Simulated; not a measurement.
A calculation on rock-salt NaBr returned lattice constant a 5.992 Å, bulk modulus 20.4 GPa, cohesive energy 2.84 eV/atom.

For reference: lattice constant a 5.926 Å (measured, low temperature, not corrected to a static lattice; as tabulated in Doll and Stoll (1998), arXiv:cond-mat/9801031); bulk modulus 22.6 GPa (measured, 4 K, not corrected to a static lattice; as tabulated in Doll and Stoll (1998), arXiv:cond-mat/9801031).

**Question.** Which level of theory produced these numbers?
A) PBEsol
B) PBE
C) HSE06
D) LDA

**Answer.** C, HSE06

The others give: LDA 5.785 Å, 26.5 GPa, 3.19 eV/atom; PBEsol 5.927 Å, 21.5 GPa, 2.95 eV/atom; PBE 6.036 Å, 19.4 GPa, 2.81 eV/atom.

Unless a cell is named, each level is at its own relaxed cell (HSE06 26.89, LDA 24.20, PBE 27.49, PBEsol 26.03 Å³/atom).

The program's density-functional and Hartree–Fock values are scalar-relativistic unless marked +SOC, with PAW data made under PBE.
